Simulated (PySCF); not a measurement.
PySCF input (M06-L/def2-TZVPD):

```python
from pyscf import gto, scf, dft

mol = gto.M(
    atom='''
    O    -0.02110053    1.07219571   -0.07455918
    H    -0.94565317    1.39081582    0.04769402
    Cl    0.03136922   -0.67222547   -0.00316626
    H     0.58118065    1.45945141    0.60260595
    ''',
    basis='def2-tzvpd',
    charge=1,
    spin=0,
    verbose=4,
)

mf = dft.RKS(mol, xc='m06l').density_fit(auxbasis='def2-universal-jkfit')
mf.grids.level = 4
mf.conv_tol = 1e-9
mf.max_cycle = 100
mf.max_memory = 1500
mf.kernel()
if not mf.converged:
    mf = mf.newton()
    mf.kernel(mf.make_rdm1())
mf.analyze()
```

Output:

```
PySCF version 2.14.0

[INPUT] verbose = 4
[INPUT] num. atoms = 4
[INPUT] num. electrons = 26
[INPUT] charge = 1
[INPUT] spin (= nelec alpha-beta = 2S) = 0
[INPUT] symmetry False subgroup None
[INPUT] Mole.unit = angstrom
[INPUT] Symbol           X                Y                Z      unit          X                Y                Z       unit  Magmom
[INPUT]  1 O     -0.021100530000   1.072195710000  -0.074559180000 AA   -0.039874222783   2.026156243834  -0.140896430272 Bohr   0.0
[INPUT]  2 H     -0.945653170000   1.390815820000   0.047694020000 AA   -1.787025500127   2.628260989512   0.090128635580 Bohr   0.0
[INPUT]  3 Cl     0.031369220000  -0.672225470000  -0.003166260000 AA    0.059279234541  -1.270322032257  -0.005983364239 Bohr   0.0
[INPUT]  4 H      0.581180650000   1.459451410000   0.602605950000 AA    1.098272257397   2.757963457010   1.138760206533 Bohr   0.0

nuclear repulsion = 57.9996222162627
number of shells = 40
number of NR pGTOs = 149
number of NR cGTOs = 104
basis = def2-tzvpd
ecp = {}

******** <class 'pyscf.df.df_jk.DFRKS'> ********
method = DFRKS
initial guess = minao
damping factor = 0
level_shift factor = 0
DIIS = <class 'pyscf.scf.diis.CDIIS'>
diis_start_cycle = 1
diis_space = 8
diis_damp = 0
SCF conv_tol = 1e-09
SCF conv_tol_grad = None
SCF max_cycles = 100
direct_scf = False
XC library pyscf.dft.libxc version 7.1.2
    S. Lehtola, C. Steigemann, M. J. T. Oliveira, and M. A. L. Marques,  SoftwareX 7, 1–5 (2018)
XC functionals = m06l
    Y. Zhao and D. G. Truhlar,  J. Chem. Phys. 125, 194101 (2006)
    Y. Zhao and D. G. Truhlar,  J. Chem. Phys. 125, 194101 (2006)
    Y. Zhao and D. G. Truhlar,  Theor. Chem. Acc. 120, 215 (2008)
radial grids:
    Treutler-Ahlrichs [JCP 102, 346 (1995); DOI:10.1063/1.469408] (M4) radial grids

becke partition: Becke, JCP 88, 2547 (1988); DOI:10.1063/1.454033
pruning grids: <function nwchem_prune>
grids dens level: 4
symmetrized grids: False
atomic radii adjust function: <function treutler_atomic_radii_adjust>
small_rho_cutoff = 0
Set gradient conv threshold to 3.16228e-05
Initial guess from minao.
tot grids = 88368
init E= -536.74645498643
  HOMO = -0.329281120142565  LUMO = -0.184692816500252  gap/eV = 3.93445
cycle= 1 E= -536.215197006495  delta_E= 0.531  |g|= 0.324  |ddm|= 1.46
  HOMO = -0.560468125314783  LUMO = -0.43452098010394  gap/eV = 3.42720
cycle= 2 E= -536.224867817822  delta_E= -0.00967  |g|= 0.261  |ddm|= 0.662
  HOMO = -0.550301955498676  LUMO = -0.429975119896532  gap/eV = 3.27426
cycle= 3 E= -536.234699875162  delta_E= -0.00983  |g|= 0.107  |ddm|= 0.186
  HOMO = -0.550202955127529  LUMO = -0.42289893838511  gap/eV = 3.46412
cycle= 4 E= -536.236371291618  delta_E= -0.00167  |g|= 0.0459  |ddm|= 0.0765
  HOMO = -0.548790695117653  LUMO = -0.422503854296188  gap/eV = 3.43644
cycle= 5 E= -536.236853202651  delta_E= -0.000482  |g|= 0.00582  |ddm|= 0.0356
  HOMO = -0.548353360139188  LUMO = -0.422096127302453  gap/eV = 3.43563
cycle= 6 E= -536.236859833954  delta_E= -6.63e-06  |g|= 0.00105  |ddm|= 0.00635
  HOMO = -0.548373491884266  LUMO = -0.422166261080157  gap/eV = 3.43427
cycle= 7 E= -536.236860058429  delta_E= -2.24e-07  |g|= 0.000252  |ddm|= 0.00124
  HOMO = -0.548327033871203  LUMO = -0.422125928125865  gap/eV = 3.43411
cycle= 8 E= -536.236860069429  delta_E= -1.1e-08  |g|= 8.04e-05  |ddm|= 0.000329
  HOMO = -0.548336985318134  LUMO = -0.422132880218356  gap/eV = 3.43419
cycle= 9 E= -536.236860071175  delta_E= -1.75e-09  |g|= 1.46e-05  |ddm|= 7.88e-05
  HOMO = -0.548336806391872  LUMO = -0.422132714793079  gap/eV = 3.43419
cycle= 10 E= -536.236860071226  delta_E= -5.15e-11  |g|= 3.68e-06  |ddm|= 1.26e-05
  HOMO = -0.548335617630662  LUMO = -0.422131936615159  gap/eV = 3.43418
Extra cycle  E= -536.236860071221  delta_E= 5e-12  |g|= 6.23e-06  |ddm|= 8.06e-06
converged SCF energy = -536.236860071221
**** SCF Summaries ****
Total Energy =                        -536.236860071221031
Nuclear Repulsion Energy =              57.999622216262736
One-electron Energy =                 -846.998494739486546
Two-electron Energy =                  252.762012452002807
Two-electron Coulomb Energy =          290.010060045583089
DFT Exchange-Correlation Energy =      -37.248047593580274
HOMO-LUMO gap [eV] =                     3.434177081257802
**** MO energy ****
MO #1   energy= -101.506713892451  occ= 2
MO #2   energy= -19.4143016625987  occ= 2
MO #3   energy= -9.73015303176194  occ= 2
MO #4   energy= -7.44944383464313  occ= 2
MO #5   energy= -7.42488112723973  occ= 2
MO #6   energy= -7.42445457354787  occ= 2
MO #7   energy= -1.41294162919436  occ= 2
MO #8   energy= -1.06488100039025  occ= 2
MO #9   energy= -0.891837027567341 occ= 2
MO #10  energy= -0.801614093829556 occ= 2
MO #11  energy= -0.711242207879053 occ= 2
MO #12  energy= -0.564921674608046 occ= 2
MO #13  energy= -0.548335617630662 occ= 2
MO #14  energy= -0.422131936615159 occ= 0
MO #15  energy= -0.234236915948344 occ= 0
MO #16  energy= -0.182353628893885 occ= 0
MO #17  energy= -0.116300123948522 occ= 0
MO #18  energy= -0.111652594761635 occ= 0
MO #19  energy= -0.0876168258643018 occ= 0
MO #20  energy= -0.0841713190378154 occ= 0
MO #21  energy= -0.0655119162320473 occ= 0
MO #22  energy= -0.0624721724273758 occ= 0
MO #23  energy= -0.0609815979233185 occ= 0
MO #24  energy= -0.0365504639209006 occ= 0
MO #25  energy= -0.0257735327821668 occ= 0
MO #26  energy= 0.00749544259233749 occ= 0
MO #27  energy= 0.0212343667837305 occ= 0
MO #28  energy= 0.0384159894353189 occ= 0
MO #29  energy= 0.051375827913524  occ= 0
MO #30  energy= 0.0588452313947606 occ= 0
MO #31  energy= 0.08958783935799   occ= 0
MO #32  energy= 0.0940635788748951 occ= 0
MO #33  energy= 0.0962921004528802 occ= 0
MO #34  energy= 0.125370913036489  occ= 0
MO #35  energy= 0.1310926081041    occ= 0
MO #36  energy= 0.195330765489413  occ= 0
MO #37  energy= 0.196388161247243  occ= 0
MO #38  energy= 0.242096630463133  occ= 0
MO #39  energy= 0.251768568156923  occ= 0
MO #40  energy= 0.263696173955152  occ= 0
MO #41  energy= 0.328384543889473  occ= 0
MO #42  energy= 0.342609103650462  occ= 0
MO #43  energy= 0.35192239411919   occ= 0
MO #44  energy= 0.358160177719831  occ= 0
MO #45  energy= 0.361453986596472  occ= 0
MO #46  energy= 0.381578728686431  occ= 0
MO #47  energy= 0.434755239133539  occ= 0
MO #48  energy= 0.458941980070829  occ= 0
MO #49  energy= 0.479007685015652  occ= 0
MO #50  energy= 0.486469959719008  occ= 0
MO #51  energy= 0.538308078046479  occ= 0
MO #52  energy= 0.561284407540763  occ= 0
MO #53  energy= 0.650677090368397  occ= 0
MO #54  energy= 0.712731264139862  occ= 0
MO #55  energy= 0.936050838029537  occ= 0
MO #56  energy= 1.24772807365678   occ= 0
MO #57  energy= 1.26784252422812   occ= 0
MO #58  energy= 1.36126407549633   occ= 0
MO #59  energy= 1.36922778785528   occ= 0
MO #60  energy= 1.44054371061636   occ= 0
MO #61  energy= 1.55729305920779   occ= 0
MO #62  energy= 1.61092332956957   occ= 0
MO #63  energy= 1.66743469738054   occ= 0
MO #64  energy= 1.66776457247585   occ= 0
MO #65  energy= 1.68531281750513   occ= 0
MO #66  energy= 1.70109331543578   occ= 0
MO #67  energy= 1.72743669418522   occ= 0
MO #68  energy= 1.7599547834438    occ= 0
MO #69  energy= 1.81402846017932   occ= 0
MO #70  energy= 1.83355504945975   occ= 0
MO #71  energy= 1.83386625041391   occ= 0
MO #72  energy= 1.89595167543796   occ= 0
MO #73  energy= 2.00195933638333   occ= 0
MO #74  energy= 2.10433106446127   occ= 0
MO #75  energy= 2.11811378516187   occ= 0
MO #76  energy= 2.15269862049095   occ= 0
MO #77  energy= 2.1999475799696    occ= 0
MO #78  energy= 2.2000239233242    occ= 0
MO #79  energy= 2.33012395367668   occ= 0
MO #80  energy= 2.43610444975971   occ= 0
MO #81  energy= 2.44229981500385   occ= 0
MO #82  energy= 2.49689605769748   occ= 0
MO #83  energy= 2.63615993275857   occ= 0
MO #84  energy= 2.79703079527376   occ= 0
MO #85  energy= 3.44901216534069   occ= 0
MO #86  energy= 3.72180391660455   occ= 0
MO #87  energy= 3.73347252422277   occ= 0
MO #88  energy= 4.97855593955688   occ= 0
MO #89  energy= 5.15584084895604   occ= 0
MO #90  energy= 5.16923091925272   occ= 0
MO #91  energy= 5.18763928576262   occ= 0
MO #92  energy= 5.23926457817679   occ= 0
MO #93  energy= 5.63221947364588   occ= 0
MO #94  energy= 6.02371466453101   occ= 0
MO #95  energy= 6.28080385907303   occ= 0
MO #96  energy= 6.29137642357472   occ= 0
MO #97  energy= 6.56115041933273   occ= 0
MO #98  energy= 6.74347316644027   occ= 0
MO #99  energy= 6.80344239237596   occ= 0
MO #100 energy= 10.5719090329997   occ= 0
MO #101 energy= 10.6113050728353   occ= 0
MO #102 energy= 10.9446903989078   occ= 0
MO #103 energy= 24.9177757480602   occ= 0
MO #104 energy= 43.6042914228611   occ= 0
 ** Mulliken pop on meta-lowdin orthogonal AOs  **
 ** Mulliken pop  **
pop of  0 O 1s            1.99997
pop of  0 O 2s            1.60342
pop of  0 O 3s            0.00125
pop of  0 O 4s            0.00141
pop of  0 O 5s            0.00020
pop of  0 O 6s            0.00003
pop of  0 O 2px           1.48707
pop of  0 O 2py           1.33944
pop of  0 O 2pz           1.80383
pop of  0 O 3px           0.00631
pop of  0 O 3py           0.00346
pop of  0 O 3pz           0.00200
pop of  0 O 4px           0.00229
pop of  0 O 4py           0.00078
pop of  0 O 4pz           0.00204
pop of  0 O 5px           0.00056
pop of  0 O 5py           0.00083
pop of  0 O 5pz           0.00035
pop of  0 O 3dxy          0.00172
pop of  0 O 3dyz          0.00299
pop of  0 O 3dz^2         0.00362
pop of  0 O 3dxz          0.00369
pop of  0 O 3dx2-y2       0.00312
pop of  0 O 4dxy          0.00020
pop of  0 O 4dyz          0.00026
pop of  0 O 4dz^2         0.00045
pop of  0 O 4dxz          0.00033
pop of  0 O 4dx2-y2       0.00023
pop of  0 O 5dxy          0.00074
pop of  0 O 5dyz          0.00023
pop of  0 O 5dz^2         0.00018
pop of  0 O 5dxz          0.00028
pop of  0 O 5dx2-y2       0.00029
pop of  0 O 4f-3          0.00038
pop of  0 O 4f-2          0.00016
pop of  0 O 4f-1          0.00020
pop of  0 O 4f+0          0.00016
pop of  0 O 4f+1          0.00039
pop of  0 O 4f+2          0.00007
pop of  0 O 4f+3          0.00009
pop of  1 H 1s            0.52197
pop of  1 H 2s            0.00938
pop of  1 H 3s            0.00770
pop of  1 H 2px           0.00163
pop of  1 H 2py           0.00061
pop of  1 H 2pz           0.00075
pop of  1 H 3px           0.00123
pop of  1 H 3py           0.00224
pop of  1 H 3pz           0.00156
pop of  2 Cl 1s           1.99999
pop of  2 Cl 2s           1.99987
pop of  2 Cl 3s           1.94232
pop of  2 Cl 4s           0.00192
pop of  2 Cl 5s           0.00066
pop of  2 Cl 6s           0.00029
pop of  2 Cl 2px          1.99998
pop of  2 Cl 2py          1.99992
pop of  2 Cl 2pz          1.99998
pop of  2 Cl 3px          1.98318
pop of  2 Cl 3py          0.66973
pop of  2 Cl 3pz          1.98574
pop of  2 Cl 4px          0.00656
pop of  2 Cl 4py          0.00698
pop of  2 Cl 4pz          0.00651
pop of  2 Cl 5px          0.00045
pop of  2 Cl 5py          0.00067
pop of  2 Cl 5pz          0.00044
pop of  2 Cl 6px          0.00002
pop of  2 Cl 6py          0.00055
pop of  2 Cl 6pz          0.00004
pop of  2 Cl 7px          0.00002
pop of  2 Cl 7py          0.00021
pop of  2 Cl 7pz          0.00003
pop of  2 Cl 3dxy         0.00338
pop of  2 Cl 3dyz         0.00465
pop of  2 Cl 3dz^2        0.00284
pop of  2 Cl 3dxz         0.00004
pop of  2 Cl 3dx2-y2      0.00785
pop of  2 Cl 4dxy         0.00179
pop of  2 Cl 4dyz         0.00077
pop of  2 Cl 4dz^2        0.00008
pop of  2 Cl 4dxz         0.00003
pop of  2 Cl 4dx2-y2      0.00015
pop of  2 Cl 5dxy         0.00090
pop of  2 Cl 5dyz         0.00029
pop of  2 Cl 5dz^2        0.00018
pop of  2 Cl 5dxz         0.00001
pop of  2 Cl 5dx2-y2      0.00038
pop of  2 Cl 4f-3         0.00028
pop of  2 Cl 4f-2         0.00001
pop of  2 Cl 4f-1         0.00020
pop of  2 Cl 4f+0         0.00022
pop of  2 Cl 4f+1         0.00004
pop of  2 Cl 4f+2         0.00031
pop of  2 Cl 4f+3         0.00042
pop of  3 H 1s            0.52197
pop of  3 H 2s            0.00938
pop of  3 H 3s            0.00770
pop of  3 H 2px           0.00162
pop of  3 H 2py           0.00069
pop of  3 H 2pz           0.00067
pop of  3 H 3px           0.00194
pop of  3 H 3py           0.00212
pop of  3 H 3pz           0.00097
 ** Mulliken atomic charges  **
charge of    0O =     -0.27502
charge of    1H =      0.45294
charge of    2Cl =      0.36915
charge of    3H =      0.45294

WARN: System has nonzero charge 1; the dipole moment is origin-dependent.
Location of origin: [0. 0. 0.]

Dipole moment(X, Y, Z, Debye): -0.65978,  3.65048,  1.36377
```
